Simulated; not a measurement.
# Rock-salt TiN, bulk modulus

Reference value: 288 GPa (measured, temperature not stated, not corrected to a static lattice; as tabulated in Krasnenko and Brik (2013), arXiv:1306.3139).

Question: What do LDA, PBE, PBE-D3(BJ), r²SCAN-D4, Hartree–Fock give, and how far is each from the reference?

Answer: 
```
level (code)           value (GPa)  cell (Å³/atom)  difference (%)
---------------------  -----------  --------------  --------------
LDA                   320            9.08           +11.1
PBE                   277            9.58            -3.8
PBE-D3(BJ)            295            9.30            +2.4
r²SCAN-D4             299            9.39            +3.8
Hartree–Fock          336            9.48           +16.7
```

The reference's temperature isn't stated, so close values are not ranked against it.

The measured value isn't corrected to a static lattice, so vibrations enter the comparison. A static lattice is as a rule stiffer than a warm one, by over a tenth in soft solids. The crystal itself was run without spin with LDA, PBE, PBE-D3(BJ), r²SCAN-D4, Hartree–Fock; a magnetic state was not tried in these runs. Hartree–Fock: the run has no spin polarisation, so it can have missed a magnetic state. Each level is taken at its own relaxed cell. Cutoffs and k meshes differ between the levels. The program's density-functional and Hartree–Fock values are scalar-relativistic unless marked +SOC, with PAW data made under PBE.

Differences are worked out from the printed values.

The program is a code for electronic structure.
